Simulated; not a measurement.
# CHSi (quartet): correlated methods under varied settings at scale of all distances = 1.986

What do other methods and options give for CHSi (quartet) at this geometry, and how long do they take?

Method: the settings change from run to run; program: unnamed code, Gaussian basis.

18 further runs of the same task are left out: 15 that didn't finish, 3 set aside as unsound or not needed.

### 1 The geometry

The geometry derives from a PBE0/def2-TZVP stationary point (not a proven minimum). All distances are scaled together.

3 atoms, charge 0, spin multiplicity 4.

Atoms are counted from 1 here; the program's logs count them from 0.

No contacts short enough for the rule that draws bonds.

### 2 BCCD/6-31++G**

File in.yaml:

```yaml
crystal:
  periodic: [false, false, false]
  atoms:
    - {symbol: Si, position_ang: [0.000000, -0.165297, 1.047083]}
    - {symbol: C, position_ang: [0.000000, 0.151377, -2.593225]}
    - {symbol: H, position_ang: [0.000000, 2.802042, 1.724913]}
basis:
  gaussian: {orbitals: "6-31++G**"}
magnetization: {spin_polarized: true, initial_magnetization: 3}
hamiltonian: {xc: {name: r2SCAN}}
correlation: {method: bccd, electrons: outside_noble_gas}
```

Command:

```
$ dft run in.yaml --threads 1 --pin off --events-out ev --progress --plain --max-ram 2393MiB
```

What it wrote (excerpt; [...] marks lines left out):

```text
Functional definition: r2SCAN
  name "r2SCAN"
  cite "Furness, Kaplan, Ning, Perdew & Sun, J. Phys. Chem. Lett. 11, 8208 (2020) doi:10.1021/acs.jpclett.0c02405"
  cite "Furness, Kaplan, Ning, Perdew & Sun, J. Phys. Chem. Lett. 11, 9248 (2020) doi:10.1021/acs.jpclett.0c03077"
  parent r2scan
[...]
411 factors; integrals over basis functions are off by at most 6.8e-4 eV
[...]
mean field -8916.36665213 eV, -327.6704307352 hartree, gradient 2.6e-6 eV, S^2 4.494193; 15 other end points of the search recorded, 0 dependent functions left out
6 core orbitals not correlated: weight in the atoms' cores, before any rotation towards them, 1.000 or more for the frozen orbitals, at most 0.000 for the correlated occupied ones
reference -8897.77324550 eV, -326.9871356450 hartree; 6, 3 occupied and 36, 39 virtual orbitals, 411 factors
second order -3.06071547 eV of doubles, -0.41703120 eV of singles
cycle   1  -4.11103686 eV  change   -6.2e-1 eV  update   7.7e-2
[...]
cycle  28  -4.48952594 eV  change    4.4e-6 eV  update   1.1e-5
Total energy: -8902.26277145 eV, -327.1521226803 hartree
```

Wall time 41 s (1 thread of Arm Neoverse V1, shared host).

From the report: ⟨S²⟩ of the determinant 4.494 (pure quartet: 3.75); correlation -4.4895 eV; largest double amplitude 0.10. The determinant is far from a pure spin state, so its energy mixes those of several spin states (harmless only where they are near-degenerate, as at dissociation).

### 3 BCCD on ROHF/aug-cc-pVDZ

in.yaml, as its differences from that of step 2:

```diff
@@ -7,5 +7,5 @@
 basis:
-  gaussian: {orbitals: "6-31++G**"}
-magnetization: {spin_polarized: true, initial_magnetization: 3}
-hamiltonian: {xc: {name: r2SCAN}}
+  gaussian: {orbitals: aug-cc-pVDZ}
+magnetization: {spin_polarized: false, initial_magnetization: 3}
 correlation: {method: bccd, electrons: outside_noble_gas}
+output: {forces: true}
```

Launched as before.

What it wrote (excerpt; [...] marks lines left out):

```text
Functional definition: HF
  name "HF"
  cite "Fock, Z. Phys. 61, 126 (1930) doi:10.1007/BF01340294"
  parent pbe
[...]
603 factors; integrals over basis functions are off by at most 5.9e-4 eV
[...]
mean field -8897.49070835 eV, -326.9767525961 hartree, gradient 2.2e-6 eV, S^2 3.750000; 46 other end points of the search recorded, 0 dependent functions left out
[...]
determinant -8897.49070835 eV, -326.9767525961 hartree, with singles and doubles -8902.12253581 eV, -327.1469691155 hartree
determinant -8897.41947400 eV, -326.9741347818 hartree, with singles and doubles -8902.03430259 eV, -327.1437266048 hartree
determinant -8897.40320174 eV, -326.9735367876 hartree, with singles and doubles -8903.21673878 eV, -327.1871803331 hartree
determinant -8897.40065487 eV, -326.9734431916 hartree, with singles and doubles -8903.20270922 eV, -327.1866647564 hartree
[...]
unrestricted determinant -8899.26529417 eV, -327.0419674223 hartree, S^2 4.6895
6 core orbitals not correlated: weight in the atoms' cores, before any rotation towards them, 1.000 or more for the frozen orbitals, at most 0.000 for the correlated occupied ones
reference -8897.35679067 eV, -326.9718312120 hartree; 6, 3 occupied and 47, 50 virtual orbitals, 603 factors
second order -3.80951183 eV of doubles, -0.14909491 eV of singles
cycle   1  -5.96318535 eV  change   -6.8e-2 eV  update   9.8e-2
[...]
cycle  21  -5.98424371 eV  change    6.2e-9 eV  update   1.2e-8
[...]
Total energy: -8903.34103437 eV, -327.1917481119 hartree
Atom 0 at     0.000000    -0.165297     1.047083 Å, force     0.000000     0.621138    -0.053437 eV/Å
Atom 1 at     0.000000     0.151377    -2.593225 Å, force    -0.000000    -0.016934     0.191073 eV/Å
Atom 2 at     0.000000     2.802042     1.724913 Å, force    -0.000000    -0.604205    -0.137636 eV/Å
Dipole moment:    -0.000000    -0.206497     0.100011 e Å
```

Run time: 88 s. Hardware: 1 thread of Arm Neoverse V1, shared host; peak memory 0.37 GiB.

From the report: correlation -5.9842 eV; largest double amplitude 0.08.

### 4 BCCD on UHF/6-31G

in.yaml, as its differences from that of step 3:

```diff
@@ -7,5 +7,4 @@
 basis:
-  gaussian: {orbitals: aug-cc-pVDZ}
-magnetization: {spin_polarized: false, initial_magnetization: 3}
+  gaussian: {orbitals: 6-31G, point_charges: [{charge: -1.00, position_ang: [3.180, 0.505, -0.743]}]}
+magnetization: {spin_polarized: true, initial_magnetization: 3}
 correlation: {method: bccd, electrons: outside_noble_gas}
-output: {forces: true}
```

Launched as before.

What it wrote (excerpt; [...] marks lines left out):

```text
Functional definition: HF
  name "HF"
  cite "Fock, Z. Phys. 61, 126 (1930) doi:10.1007/BF01340294"
  parent pbe
[...]
300 factors; integrals over basis functions are off by at most 2.2e-4 eV
[...]
mean field -8898.75611202 eV, -327.0232553231 hartree, gradient 1.9e-8 eV, S^2 4.668260; 29 other end points of the search recorded, 0 dependent functions left out
determinant -8898.75611202 eV, -327.0232553231 hartree, with singles and doubles -8900.49796620 eV, -327.0872672838 hartree
determinant -8898.70754663 eV, -327.0214705779 hartree, with singles and doubles -8900.45994812 eV, -327.0858701448 hartree
determinant -8898.62949349 eV, -327.0186021781 hartree, with singles and doubles -8900.37719548 eV, -327.0828290414 hartree
determinant -8898.48526230 eV, -327.0133017794 hartree, with singles and doubles -8900.24562094 eV, -327.0779937665 hartree
[...]
determinant -8898.31153717 eV, -327.0069174987 hartree, with singles and doubles -8899.99159769 eV, -327.0686585842 hartree
determinant -8898.26127104 eV, -327.0050702525 hartree, with singles and doubles -8900.56294935 eV, -327.0896553702 hartree
determinant -8898.25483600 eV, -327.0048337692 hartree, with singles and doubles -8900.11713314 eV, -327.0732719267 hartree
determinant -8896.93765719 eV, -326.9564283407 hartree, with singles and doubles -8900.53217450 eV, -327.0885244153 hartree
6 core orbitals not correlated: weight in the atoms' cores, before any rotation towards them, 1.000 or more for the frozen orbitals, at most 0.000 for the correlated occupied ones
reference -8898.75611202 eV, -327.0232553231 hartree; 6, 3 occupied and 12, 15 virtual orbitals, 300 factors
second order -1.07470634 eV of doubles, -0.00000000 eV of singles
cycle   1  -1.99991191 eV  change   -1.5e-1 eV  update   6.7e-2
[...]
cycle  66  -1.84322791 eV  change    3.7e-6 eV  update   3.0e-6
Total energy: -8900.59933993 eV, -327.0909926995 hartree
```

Run time: 12 s. Hardware: 1 thread of Arm Neoverse V1, shared host.

From the report: ⟨S²⟩ of the determinant 4.668 (pure quartet: 3.75); correlation -1.8432 eV; largest double amplitude 0.29. The determinant is far from a pure spin state, so its energy mixes those of several spin states (harmless only where they are near-degenerate, as at dissociation).

### 5 CASCI(3,4)/6-31G

File in.yaml:

```yaml
crystal:
  periodic: [false, false, false]
  atoms:
    - {symbol: Si, position_ang: [0.000000, -0.165297, 1.047083]}
    - {symbol: C, position_ang: [0.000000, 0.151377, -2.593225]}
    - {symbol: H, position_ang: [0.000000, 2.802042, 1.724913]}
basis:
  gaussian: {orbitals: 6-31G}
magnetization: {spin_polarized: false, initial_magnetization: 3}
correlation: {active_space: {window: {electrons: 3, orbitals: 4}, fixed_orbitals: true}}
output: {forces: true}
```

Same command.

What it wrote (excerpt; [...] marks lines left out):

```text
Functional definition: HF
  name "HF"
  cite "Fock, Z. Phys. 61, 126 (1930) doi:10.1007/BF01340294"
  parent pbe
[...]
300 factors; integrals over basis functions are off by at most 2.2e-4 eV
[...]
mean field -8896.72761978 eV, -326.9487096084 hartree, gradient 1.5e-6 eV, S^2 3.750000; 20 other end points of the search recorded, 0 dependent functions left out
reference -8896.72761978 eV, -326.9487096084 hartree; 12, 9 occupied and 12, 15 virtual orbitals, 300 factors
state -8896.72761978 eV, -326.9487096084 hartree
[...]
Total energy: -8896.72761978 eV, -326.9487096084 hartree
Atom 0 at     0.000000    -0.165297     1.047083 Å, force    -0.000000    -0.014325    -0.139598 eV/Å
Atom 1 at     0.000000     0.151377    -2.593225 Å, force    -0.000000    -0.008666     0.138501 eV/Å
Atom 2 at     0.000000     2.802042     1.724913 Å, force    -0.000000     0.022991     0.001097 eV/Å
Dipole moment:     0.000000     0.018261     0.161315 e Å
```

Run time: 1 s. Hardware: 1 thread of Arm Neoverse V1, shared host.

From the report: 2 determinants; active occupations 1.00, 1.00, 1.00, 0.00. With so small a space the active step adds no correlation: the energy is the mean field's.

### 6 The runs in one table

| level | correlated | functions | energy (eV) | time |
| --- | --- | --- | --- | --- |
| BCCD/6-31++G** (on r2SCAN orbitals) | outside noble gas | 48 | -8902.2628 | 41 s |
| BCCD on ROHF/aug-cc-pVDZ | outside noble gas | 59 | -8903.3410 | 88 s |
| BCCD on UHF/6-31G (beside a point charge) | outside noble gas | 24 | -8900.5993 | 12 s |
| CASCI(3,4)/6-31G |  | 24 | -8896.7276 | 1 s |

### 7 What came out

```
quantity                           value
    runs                               4
quickest           CASCI(3,4)/6-31G, 1 s
 slowest  BCCD on ROHF/aug-cc-pVDZ, 88 s
```

In words: Total energies in different bases, with other cores or another treatment of relativity can't be set against each other. BCCD on ROHF/aug-cc-pVDZ took 86 times as long as CASCI(3,4)/6-31G; the jobs differ in more than the method.
